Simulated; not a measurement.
GaAs (zinc blende, space group No. 216), plane-wave PAW PBEsol, all energies at zero smearing, with the estimated change up to a 700 eV cutoff added, with one set of potentials and settings (totals compare only within such a set). Cell of 2 atoms (1 Ga, 1 As): -8556.860 eV.

```json
[
 {"element": "Ga", "reference phase": "Cmce, 4 atoms in the cell", "E (eV/atom)": "-3743.2031"},
 {"element": "As", "reference phase": "R-3m, 2 atoms in the cell", "E (eV/atom)": "-4813.0241"}
]
```

Formation energy per atom, worked out: (-8556.860 − 1×(-3743.2031) − 1×(-4813.0241))/2 = -0.316 eV/atom (-31 kJ per mol of atoms), at 0 K, without zero-point energy or fitted corrections.

Measured, for comparison: ΔH_f (eV/atom) -0.37 [room temperature; 298 K; as given in Yubo Zhang, Daniil A. Kitchaev, Julia Yang et al., npj Computational Materials (2018), doi:10.1038/s41524-018-0065-z] against -0.32. The calculation is for a static lattice.

Space group F-43m (zinc blende). The PBEsol relaxation kept the symmetry of its start. The references are the lowest solids computed at this level, not always the standard phases.

Potentials: the later of the program's two PAW sets.
